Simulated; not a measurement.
**AlSiH3+ (doublet): correlated methods under varied settings**

What do other methods and options give for AlSiH3+ (doublet) at this geometry, and how long do they take?

The runs use an electronic-structure code, Gaussian basis; the settings change from run to run.

32 further runs of the same task are left out: 6 for a known fault of the program, 11 that didn't finish, 15 set aside as unsound or not needed.

## 1. The geometry

The geometry is a PBE0/def2-TZVP stationary point (not a proven minimum) of the parent state, kept for this charge and spin.

5 atoms, charge 1, spin multiplicity 2.

Atoms are counted from 1 here; the program's logs count them from 0.

Bond lengths: Si1–Al2 2.389 Å, Si1–H3 1.498 Å, Al2–H4 1.587 Å, Al2–H5 1.583 Å. Angles: Al2–Si1–H3 124.9°, Si1–Al2–H4 119.4°, Si1–Al2–H5 117.5°, H4–Al2–H5 123.1°.

## 2. BCCD on ROHF/cc-pVDZ

The input, in.yaml:

```yaml
crystal:
  periodic: [false, false, false]
  atoms:
    - {symbol: Si, position_ang: [0.000000, -0.088069, 1.200716]}
    - {symbol: Al, position_ang: [0.000000, 0.045214, -1.184371]}
    - {symbol: H, position_ang: [0.000000, 1.090439, 2.125646]}
    - {symbol: H, position_ang: [0.000000, 1.468638, -1.885604]}
    - {symbol: H, position_ang: [0.000000, -1.315430, -1.992670]}
basis:
  gaussian: {orbitals: cc-pVDZ}
total_charge: 1
magnetization: {spin_polarized: false, initial_magnetization: 1}
correlation: {method: bccd, electrons: outside_noble_gas}
```

On the command line:

```bash
> dft run in.yaml --threads 1 --pin off --events-out ev --progress --plain --max-ram 2393MiB
```

What it wrote, shortened:

```text
Functional definition: HF
  name "HF"
  cite "Fock, Z. Phys. 61, 126 (1930) doi:10.1007/BF01340294"
  parent pbe
[...]
494 factors; integrals over basis functions are off by at most 1.2e-3 eV
[...]
mean field -14483.07902039 eV, -532.2433370158 hartree, gradient 2.9e-6 eV, S^2 0.750000; 7 other end points of the search recorded, 0 dependent functions left out
[...]
determinant -14483.07902039 eV, -532.2433370158 hartree, with singles and doubles -14487.42385873 eV, -532.4030068798 hartree
determinant -14482.28995499 eV, -532.2143393972 hartree, with singles and doubles -14486.85931795 eV, -532.3822603886 hartree
10 core orbitals not correlated: weight in the atoms' cores, before any rotation towards them, 1.000 or more for the frozen orbitals, at most 0.000 for the correlated occupied ones
reference -14483.07902039 eV, -532.2433370158 hartree; 5, 4 occupied and 36, 37 virtual orbitals, 494 factors
second order -3.24106182 eV of doubles, -0.04205843 eV of singles
cycle   1  -4.34665474 eV  change   -1.8e-3 eV  update   5.1e-3
[...]
cycle   9  -4.34395822 eV  change    5.2e-6 eV  update   8.1e-6
Total energy: -14487.42297861 eV, -532.4029745361 hartree
```

It took 4.7 s on 1 thread of Arm Neoverse N1, shared host.

From the report: correlation -4.3440 eV; largest double amplitude 0.05.

## 3. CCSDT(Q)/B on UHF/STO-3G

in.yaml, as its differences from that of step 2:

```diff
@@ -9,5 +9,5 @@
 basis:
-  gaussian: {orbitals: cc-pVDZ}
+  gaussian: {orbitals: STO-3G, fitting: {mean_field: def2-universal-jkfit}}
 total_charge: 1
-magnetization: {spin_polarized: false, initial_magnetization: 1}
-correlation: {method: bccd, electrons: outside_noble_gas}
+magnetization: {spin_polarized: true, initial_magnetization: 1}
+correlation: {method: ccsdt_q_b, electrons: valence}
```

Launched as before.

What it wrote, shortened:

```text
Functional definition: HF
  name "HF"
  cite "Fock, Z. Phys. 61, 126 (1930) doi:10.1007/BF01340294"
  parent pbe
[...]
310 factors; integrals over basis functions are off by at most 7.5e-3 eV
[...]
mean field -14316.34392109 eV, -526.1159351335 hartree, gradient 1.9e-6 eV, S^2 0.752969; 4 other end points of the search recorded, 0 dependent functions left out
determinant -14316.34392109 eV, -526.1159351335 hartree, with singles and doubles -14318.48602562 eV, -526.1946560231 hartree
determinant -14315.21939323 eV, -526.0746094971 hartree, with singles and doubles -14317.50412794 eV, -526.1585719489 hartree
10 core orbitals not correlated: weight in the atoms' cores, before any rotation towards them, 0.999 or more for the frozen orbitals, at most 0.001 for the correlated occupied ones
reference -14316.34392109 eV, -526.1159351335 hartree; 5, 4 occupied and 6, 7 virtual orbitals, 310 factors
second order -1.39887482 eV of doubles, -0.00000000 eV of singles
cycle   1  -1.85755624 eV  change   -4.6e-1 eV  update   6.4e-2
[...]
cycle  16  -2.17484545 eV  change    5.9e-7 eV  update   3.9e-7
perturbative correction -0.00081734 eV, -0.0000300367 hartree
Total energy: -14318.51958388 eV, -526.1958892665 hartree
```

Run time: 2.3 s. Hardware: 1 thread of Arm Neoverse N1, shared host.

From the report: ⟨S²⟩ of the determinant 0.753 (pure doublet: 0.75); correlation -2.1757 eV; T1 0.010; largest double amplitude 0.07.

## 4. CCSD on UHF/cc-pVDZ

in.yaml, as its differences from that of step 3:

```diff
@@ -9,5 +9,8 @@
 basis:
-  gaussian: {orbitals: STO-3G, fitting: {mean_field: def2-universal-jkfit}}
+  gaussian: {orbitals: cc-pVDZ}
 total_charge: 1
 magnetization: {spin_polarized: true, initial_magnetization: 1}
-correlation: {method: ccsdt_q_b, electrons: valence}
+correlation: {method: ccsd, electrons: valence}
+accuracy: high
+scf: {lower_state_search: off}
+output: {forces: true}
```

The command is unchanged.

What it wrote, shortened:

```text
Functional definition: HF
  name "HF"
  cite "Fock, Z. Phys. 61, 126 (1930) doi:10.1007/BF01340294"
  parent pbe
[...]
1102 factors; integrals over basis functions are off by at most 3.8e-9 eV
[...]
mean field -14483.15523939 eV, -532.2461380125 hartree, gradient 1.2e-8 eV, S^2 0.762002; 0 other end points of the search recorded, 0 dependent functions left out
10 core orbitals not correlated: weight in the atoms' cores, before any rotation towards them, 1.000 or more for the frozen orbitals, at most 0.000 for the correlated occupied ones
reference -14483.15523939 eV, -532.2461380125 hartree; 5, 4 occupied and 36, 37 virtual orbitals, 1102 factors
second order -3.21383619 eV of doubles, -0.00000000 eV of singles
cycle   1  -3.94068192 eV  change   -7.3e-1 eV  update   7.2e-2
[...]
cycle  25  -4.27161562 eV  change   4.3e-10 eV  update  7.4e-10
[...]
Total energy: -14487.42685501 eV, -532.4031169912 hartree
Atom 0 at     0.000000    -0.088069     1.200716 Å, force    -0.000000    -0.052590     1.992058 eV/Å
Atom 1 at     0.000000     0.045214    -1.184371 Å, force     0.000000     0.044837    -2.850534 eV/Å
Atom 2 at     0.000000     1.090439     2.125646 Å, force     0.000000    -0.013079     0.026692 eV/Å
Atom 3 at     0.000000     1.468638    -1.885604 Å, force    -0.000000     0.010945     0.425629 eV/Å
Atom 4 at     0.000000    -1.315430    -1.992670 Å, force    -0.000000     0.009887     0.406155 eV/Å
Dipole moment:     0.000000     0.012885     0.503541 e Å
Checks for a lower state left out: starts, cluster_reference, orbital_swaps, neighbouring_geometries, increment
```

Wall time 14 s (1 thread of Arm Neoverse N1, shared host).

From the report: ⟨S²⟩ of the determinant 0.762 (pure doublet: 0.75); correlation -4.2716 eV; T1 0.018; largest double amplitude 0.05.

## 5. NEVPT2(5,8)/6-31G*

in.yaml, as its differences from that of step 4:

```diff
@@ -9,8 +9,6 @@
 basis:
-  gaussian: {orbitals: cc-pVDZ}
+  gaussian: {orbitals: "6-31G*", point_charges: [{charge: -0.50, position_ang: [3.242, -0.878, -0.237]}]}
 total_charge: 1
-magnetization: {spin_polarized: true, initial_magnetization: 1}
-correlation: {method: ccsd, electrons: valence}
-accuracy: high
-scf: {lower_state_search: off}
+magnetization: {spin_polarized: false, initial_magnetization: 1}
+correlation: {method: sc_nevpt2, electrons: outside_noble_gas, active_space: {window: {electrons: 5, orbitals: 8}}}
 output: {forces: true}
```

The command is unchanged.

What it wrote, shortened:

```text
Functional definition: HF
  name "HF"
  cite "Fock, Z. Phys. 61, 126 (1930) doi:10.1007/BF01340294"
  parent pbe
[...]
426 factors; integrals over basis functions are off by at most 1.2e-3 eV
[...]
mean field -14484.49424366 eV, -532.2953455118 hartree, gradient 7.8e-6 eV, S^2 0.750000; 4 other end points of the search recorded, 0 dependent functions left out
reference -14484.49424366 eV, -532.2953455118 hartree; 15, 14 occupied and 29, 30 virtual orbitals, 426 factors
state -14485.85060000 eV, -532.3451906878 hartree
state -14485.85060000 eV, -532.3451906878 hartree; corrected -14487.41584868 eV, -532.4027125158 hartree
state -14485.84772320 eV, -532.3450849672 hartree
state -14485.84772320 eV, -532.3450849672 hartree; corrected -14487.40038866 eV, -532.4021443707 hartree
state -14485.85060000 eV, -532.3451906878 hartree; corrected -14487.41584868 eV, -532.4027125158 hartree
[...]
state -14485.85060000 eV, -532.3451906878 hartree; corrected -14487.41584868 eV, -532.4027125158 hartree
state -14485.67314495 eV, -532.3386693350 hartree
state -14485.67314495 eV, -532.3386693350 hartree; corrected -14487.31933564 eV, -532.3991657270 hartree
state -14485.85060000 eV, -532.3451906878 hartree; corrected -14487.41584868 eV, -532.4027125158 hartree
[...]
Total energy: -14487.41584868 eV, -532.4027125158 hartree
Atom 0 at     0.000000    -0.088069     1.200716 Å, force     0.211712    -0.205608     1.446740 eV/Å
Atom 1 at     0.000000     0.045214    -1.184371 Å, force     0.644911    -0.122673    -2.481812 eV/Å
Atom 2 at     0.000000     1.090439     2.125646 Å, force     0.072383     0.062953     0.086530 eV/Å
Atom 3 at     0.000000     1.468638    -1.885604 Å, force    -0.095507    -0.017771     0.452737 eV/Å
Atom 4 at     0.000000    -1.315430    -1.992670 Å, force    -0.167767     0.050412     0.398202 eV/Å
Dipole moment:     0.132671    -0.034583     0.533224 e Å
```

It took 37 s on 1 thread of Arm Neoverse N1, shared host.

From the report: 1,568 determinants; active occupations 1.97, 1.95, 0.99, 0.03, 0.03, 0.01, 0.01, 0.01.

## 6. All runs side by side

Where basis and cores are those of an earlier UCCSDT(Q)/cc-pVDZ run (-14487.5436 eV), and the state is the same kind, the miss against it is given.

```
                                     level         correlated  functions  energy (eV)  from UCCSDT(Q) (meV)   time
                      BCCD on ROHF/cc-pVDZ  outside noble gas         51  -14487.4230                 120.6  4.7 s
                  CCSDT(Q)/B on UHF/STO-3G            valence         21  -14318.5196                        2.3 s
                       CCSD on UHF/cc-pVDZ            valence         51  -14487.4269                 116.7   14 s
NEVPT2(5,8)/6-31G* (beside a point charge)  outside noble gas         44  -14487.4158                         37 s
```

## 7. What came out

```
quantity                                             value
    runs                                                 4
quickest                   CCSDT(Q)/B on UHF/STO-3G, 2.3 s
 slowest  NEVPT2(5,8)/6-31G* (beside a point charge), 37 s
```

In words: Total energies in different bases, with other cores or another treatment of relativity can't be set against each other. NEVPT2(5,8)/6-31G* (beside a point charge) took 16 times as long as CCSDT(Q)/B on UHF/STO-3G; the jobs differ in more than the method. Among the correlated runs with a miss given, it spans +117 to +121 meV.
